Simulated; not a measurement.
# BSiF (triplet): correlated methods under varied settings at a displaced geometry (v2)

Aim: run BSiF (triplet) at one geometry under a spread of methods and options, and see what each costs and gives.

The runs use an electronic-structure code, Gaussian basis; the settings change from run to run.

32 further runs of the same task are left out: 2 for a known fault of the program, 12 that didn't finish, 18 set aside as unsound or not needed. Runs told in other sessions of the task aren't counted.

**1. The system**

The geometry is a PBE0/def2-TZVP stationary point (not a proven minimum) with its atoms shifted at random (size 0.100 Å).

3 atoms, charge 0, spin multiplicity 3.

Atoms are counted from 1 here; the program's logs count them from 0.

Bond lengths: F1–B2 1.279 Å, B2–Si3 1.906 Å. Angles: F1–B2–Si3 170.2°.

**2. HF (ROHF)/6-31G***

in.yaml

```yaml
crystal:
  periodic: [false, false, false]
  atoms:
    - {symbol: F, position_ang: [0.084376, 0.005225, 1.480421]}
    - {symbol: B, position_ang: [-0.080498, 0.013599, 0.211694]}
    - {symbol: Si, position_ang: [-0.003878, -0.018825, -1.692115]}
basis:
  gaussian: {orbitals: "6-31G*"}
magnetization: {spin_polarized: false, initial_magnetization: 2}
hamiltonian: {xc: hf}
accuracy: high
output: {forces: true, orbitals: {seedname: orbitals}}
```

Run with:

```console
> dft run in.yaml --threads 1 --pin off --events-out ev --progress --plain --max-ram 2393MiB
```

What it wrote:

```text
Functional definition: HF
  name "HF"
  cite "Fock, Z. Phys. 61, 126 (1930) doi:10.1007/BF01340294"
  parent pbe
  exchange = exact_x
  correlation = 0
868 factors; integrals over basis functions are off by at most 3.9e-9 eV
mean field evaluation 1: about -11236.9135 eV, gradient 2.0e1 eV
mean field evaluation 2: about -11236.9418 eV, gradient 2.0e1 eV
mean field evaluation 4: about -11238.0314 eV, gradient 2.1e0 eV
mean field evaluation 8: about -11238.0574 eV, gradient 2.3e-1 eV
mean field evaluation 16: about -11238.0581 eV, gradient 1.6e-7 eV
mean field -11238.05808304 eV, -412.9910171223 hartree, gradient 1.7e-8 eV, S^2 2.000000; 0 other end points of the search recorded, 0 dependent functions left out
the calculation of the forces begins
reference -11238.05808304 eV, -412.9910171223 hartree; 15, 13 occupied and 34, 36 virtual orbitals, 868 factors
Total energy: -11238.05808304 eV, -412.9910171223 hartree
Atom 0 at     0.084376     0.005225     1.480421 Å, force    -0.312699     0.036980    -0.562525 eV/Å
Atom 1 at    -0.080498     0.013599     0.211694 Å, force     0.473326    -0.059554     0.538788 eV/Å
Atom 2 at    -0.003878    -0.018825    -1.692115 Å, force    -0.160627     0.022574     0.023736 eV/Å
Dipole moment:    -0.036698     0.009285     0.366097 e Å
```

Run time: 1.9 s. Hardware: 1 thread of Arm Neoverse N1, shared host.

**3. BCCD on ROHF/6-31G***

Edit in.yaml of step 2 so:

```diff
@@ -9,4 +9,2 @@
 magnetization: {spin_polarized: false, initial_magnetization: 2}
-hamiltonian: {xc: hf}
-accuracy: high
-output: {forces: true, orbitals: {seedname: orbitals}}
+correlation: {method: bccd, electrons: valence}
```

Launched as before.

What it wrote, shortened:

```text
Functional definition: HF
  name "HF"
  cite "Fock, Z. Phys. 61, 126 (1930) doi:10.1007/BF01340294"
  parent pbe
[...]
433 factors; integrals over basis functions are off by at most 1.1e-3 eV
[...]
mean field -11238.05803656 eV, -412.9910154143 hartree, gradient 8.2e-6 eV, S^2 2.000000; 2 other end points of the search recorded, 0 dependent functions left out
[...]
determinant -11238.05803656 eV, -412.9910154143 hartree, with singles and doubles -11246.69720259 eV, -413.3084989101 hartree
determinant -11235.58066096 eV, -412.8999735400 hartree, with singles and doubles -11244.35909004 eV, -413.2225748585 hartree
determinant -11234.71816836 eV, -412.8682775216 hartree, with singles and doubles -11243.13404483 eV, -413.1775552776 hartree
7 core orbitals not correlated: weight in the atoms' cores, before any rotation towards them, 1.000 or more for the frozen orbitals, at most 0.000 for the correlated occupied ones
reference -11238.05803656 eV, -412.9910154143 hartree; 8, 6 occupied and 34, 36 virtual orbitals, 433 factors
second order -7.98561501 eV of doubles, -0.05456136 eV of singles
cycle   1  -8.61305662 eV  change    2.6e-2 eV  update   1.5e-2
[...]
cycle  10  -8.60517955 eV  change   -5.0e-8 eV  update   1.4e-5
Total energy: -11246.66321611 eV, -413.3072499298 hartree
```

It took 6 s on 1 thread of Arm Neoverse N1, shared host.

From the report: correlation -8.6052 eV; largest double amplitude 0.08.

**4. CCSD(T) on ROHF/cc-pVDZ**

Edit in.yaml of step 3 so:

```diff
@@ -7,4 +7,5 @@
 basis:
-  gaussian: {orbitals: "6-31G*"}
+  gaussian: {orbitals: cc-pVDZ}
 magnetization: {spin_polarized: false, initial_magnetization: 2}
-correlation: {method: bccd, electrons: valence}
+correlation: {method: ccsd_t, electrons: outside_noble_gas}
+scf: {lower_state_search: full}
```

The command is unchanged.

What it wrote, shortened:

```text
Functional definition: HF
  name "HF"
  cite "Fock, Z. Phys. 61, 126 (1930) doi:10.1007/BF01340294"
  parent pbe
[...]
445 factors; integrals over basis functions are off by at most 1.0e-3 eV
[...]
mean field -11238.71183743 eV, -413.0150421529 hartree, gradient 3.1e-6 eV, S^2 2.000000; 10 other end points of the search recorded, 0 dependent functions left out
[...]
determinant -11238.71183743 eV, -413.0150421529 hartree, with singles and doubles -11248.00883849 eV, -413.3567006402 hartree
determinant -11236.18117285 eV, -412.9220419450 hartree, with singles and doubles -11245.66379403 eV, -413.2705218458 hartree
determinant -11235.34140301 eV, -412.8911809725 hartree, with singles and doubles -11244.44325351 eV, -413.2256678091 hartree
7 core orbitals not correlated: weight in the atoms' cores, before any rotation towards them, 1.000 or more for the frozen orbitals, at most 0.000 for the correlated occupied ones
reference -11238.71183743 eV, -413.0150421529 hartree; 8, 6 occupied and 31, 33 virtual orbitals, 445 factors
second order -8.58756379 eV of doubles, -0.05514947 eV of singles
cycle   1  -9.29696889 eV  change    3.2e-5 eV  update   1.0e-3
[...]
cycle   8  -9.29711424 eV  change    5.6e-6 eV  update   4.1e-6
perturbative correction -0.27516173 eV, -0.0101120070 hartree
Total energy: -11248.28411339 eV, -413.3668168062 hartree
```

Wall time 7 s (1 thread of Arm Neoverse N1, shared host).

From the report: correlation -9.5723 eV; T1 0.021; largest double amplitude 0.07.

**5. HF (UHF)/cc-pVDZ**

in.yaml

```yaml
crystal:
  periodic: [false, false, false]
  atoms:
    - {symbol: F, position_ang: [0.084376, 0.005225, 1.480421]}
    - {symbol: B, position_ang: [-0.080498, 0.013599, 0.211694]}
    - {symbol: Si, position_ang: [-0.003878, -0.018825, -1.692115]}
basis:
  gaussian: {orbitals: cc-pVDZ}
magnetization: {spin_polarized: true, initial_magnetization: 2}
hamiltonian: {xc: hf}
scf: {lower_state_search: off}
output: {forces: true, orbitals: {seedname: orbitals}}
```

Launched as before.

What it wrote, shortened:

```text
Functional definition: HF
  name "HF"
  cite "Fock, Z. Phys. 61, 126 (1930) doi:10.1007/BF01340294"
  parent pbe
[...]
445 factors; integrals over basis functions are off by at most 1.0e-3 eV
[...]
mean field -11238.83485625 eV, -413.0195630114 hartree, gradient 3.6e-6 eV, S^2 2.030530; 0 other end points of the search recorded, 0 dependent functions left out
[...]
reference -11238.83485625 eV, -413.0195630114 hartree; 15, 13 occupied and 31, 33 virtual orbitals, 445 factors
Total energy: -11238.83485625 eV, -413.0195630114 hartree
Atom 0 at     0.084376     0.005225     1.480421 Å, force    -0.239768     0.034045     0.065873 eV/Å
Atom 1 at    -0.080498     0.013599     0.211694 Å, force     0.403115    -0.056116    -0.012633 eV/Å
Atom 2 at    -0.003878    -0.018825    -1.692115 Å, force    -0.163347     0.022071    -0.053240 eV/Å
Dipole moment:    -0.032559     0.007521     0.262189 e Å
Checks for a lower state left out: stability, starts, cluster_reference, orbital_swaps, neighbouring_geometries, increment
```

Wall time 0.78 s (1 thread of Arm Neoverse N1, shared host).

From the report: ⟨S²⟩ of the determinant 2.031 (pure triplet: 2.00).

**6. MP2 on ROHF/cc-pVDZ**

in.yaml

```yaml
crystal:
  periodic: [false, false, false]
  atoms:
    - {symbol: F, position_ang: [0.084376, 0.005225, 1.480421]}
    - {symbol: B, position_ang: [-0.080498, 0.013599, 0.211694]}
    - {symbol: Si, position_ang: [-0.003878, -0.018825, -1.692115]}
basis:
  gaussian: {orbitals: cc-pVDZ, fitting: {mean_field: def2-universal-jkfit}}
magnetization: {spin_polarized: false, initial_magnetization: 2}
correlation: {method: mp2, electrons: outside_noble_gas}
```

The command is unchanged.

What it wrote:

```text
Functional definition: HF
  name "HF"
  cite "Fock, Z. Phys. 61, 126 (1930) doi:10.1007/BF01340294"
  parent pbe
  exchange = exact_x
  correlation = 0
280 factors; integrals over basis functions are off by at most 1.9e-1 eV
mean field evaluation 1: about -11237.6184 eV, gradient 2.0e1 eV
mean field evaluation 2: about -11238.4109 eV, gradient 1.3e1 eV
mean field evaluation 4: about -11238.7066 eV, gradient 4.7e-1 eV
mean field evaluation 8: about -11238.7103 eV, gradient 2.6e-6 eV
mean field -11238.71026862 eV, -413.0149845004 hartree, gradient 2.6e-6 eV, S^2 2.000000; 0 other end points of the search recorded, 0 dependent functions left out
mean field evaluation 16: about -11238.8333 eV, gradient 2.7e-4 eV
7 core orbitals not correlated: weight in the atoms' cores, before any rotation towards them, 1.000 or more for the frozen orbitals, at most 0.000 for the correlated occupied ones
reference -11238.71026862 eV, -413.0149845004 hartree; 8, 6 occupied and 31, 33 virtual orbitals, 280 factors
second order -8.58867012 eV of doubles, -0.05516132 eV of singles
Total energy: -11247.35410006 eV, -413.3326394468 hartree
```

It took 0.67 s on 1 thread of Arm Neoverse N1, shared host.

**7. CCSD on UHF/def2-mTZVP**

in.yaml

```yaml
crystal:
  periodic: [false, false, false]
  atoms:
    - {symbol: F, position_ang: [0.084376, 0.005225, 1.480421]}
    - {symbol: B, position_ang: [-0.080498, 0.013599, 0.211694]}
    - {symbol: Si, position_ang: [-0.003878, -0.018825, -1.692115]}
basis:
  gaussian: {orbitals: def2-mTZVP}
magnetization: {spin_polarized: true, initial_magnetization: 2}
correlation: {method: ccsd, electrons: valence}
scf: {lower_state_search: light}
output: {forces: true}
```

Same command.

What it wrote, shortened:

```text
Functional definition: HF
  name "HF"
  cite "Fock, Z. Phys. 61, 126 (1930) doi:10.1007/BF01340294"
  parent pbe
[...]
502 factors; integrals over basis functions are off by at most 1.2e-3 eV
[...]
mean field -11240.04434111 eV, -413.0640107600 hartree, gradient 5.3e-6 eV, S^2 2.029666; 2 other end points of the search recorded, 0 dependent functions left out
determinant -11240.04434111 eV, -413.0640107600 hartree, with singles and doubles -11249.09856268 eV, -413.3967472656 hartree
determinant -11237.83491316 eV, -412.9828157805 hartree, with singles and doubles -11246.73916136 eV, -413.3100408663 hartree
determinant -11237.79094125 eV, -412.9811998428 hartree, with singles and doubles -11246.63320105 eV, -413.3061468966 hartree
7 core orbitals not correlated: weight in the atoms' cores, before any rotation towards them, 1.000 or more for the frozen orbitals, at most 0.000 for the correlated occupied ones
reference -11240.04434111 eV, -413.0640107600 hartree; 8, 6 occupied and 45, 47 virtual orbitals, 502 factors
second order -8.49822975 eV of doubles, -0.00000000 eV of singles
cycle   1  -9.05485020 eV  change   -6.3e-4 eV  update   1.3e-3
[...]
cycle  11  -9.05532111 eV  change   -3.6e-7 eV  update   8.3e-7
[...]
Total energy: -11249.09966222 eV, -413.3967876729 hartree
Atom 0 at     0.084376     0.005225     1.480421 Å, force    -0.091149     0.016710     0.354316 eV/Å
Atom 1 at    -0.080498     0.013599     0.211694 Å, force     0.184838    -0.030362    -0.410505 eV/Å
Atom 2 at    -0.003878    -0.018825    -1.692115 Å, force    -0.093689     0.013651     0.056189 eV/Å
Dipole moment:    -0.009424     0.003245     0.169221 e Å
```

Wall time 19 s (1 thread of Arm Neoverse N1, shared host).

From the report: ⟨S²⟩ of the determinant 2.030 (pure triplet: 2.00); correlation -9.0553 eV; T1 0.021; largest double amplitude 0.07.

**8. The runs in one table**

Where basis and cores are those of an earlier UCCSDT(Q)/cc-pVDZ run (-11248.3453 eV), and the records show the same count of frozen orbitals and kind of state, the miss against it is given; a blank cell means that this couldn't be shown.

```csv
level,correlated,functions,energy (eV),from UCCSDT(Q) (meV),time
HF (ROHF)/6-31G*,,49,-11238.0581,,1.9 s
BCCD on ROHF/6-31G*,valence,49,-11246.6632,,6 s
CCSD(T) on ROHF/cc-pVDZ,outside noble gas,46,-11248.2841,61.2,7 s
HF (UHF)/cc-pVDZ,,46,-11238.8349,9510.4,0.78 s
MP2 on ROHF/cc-pVDZ,outside noble gas,46,-11247.3541,991.2,0.67 s
CCSD on UHF/def2-mTZVP,valence,60,-11249.0997,,19 s
```

**9. Results**

| quantity | value |
| --- | --- |
| runs | 6 |
| quickest | MP2 on ROHF/cc-pVDZ, 0.67 s |
| slowest | CCSD on UHF/def2-mTZVP, 19 s |

What this shows: Total energies in different bases, with other cores or another treatment of relativity can't be set against each other. CCSD on UHF/def2-mTZVP took 28 times as long as MP2 on ROHF/cc-pVDZ; the jobs differ in more than the method. Among the correlated runs with a miss given, it spans +61 to +991 meV. Hartree-Fock, CASSCF and CASCI lack dynamic correlation by design.
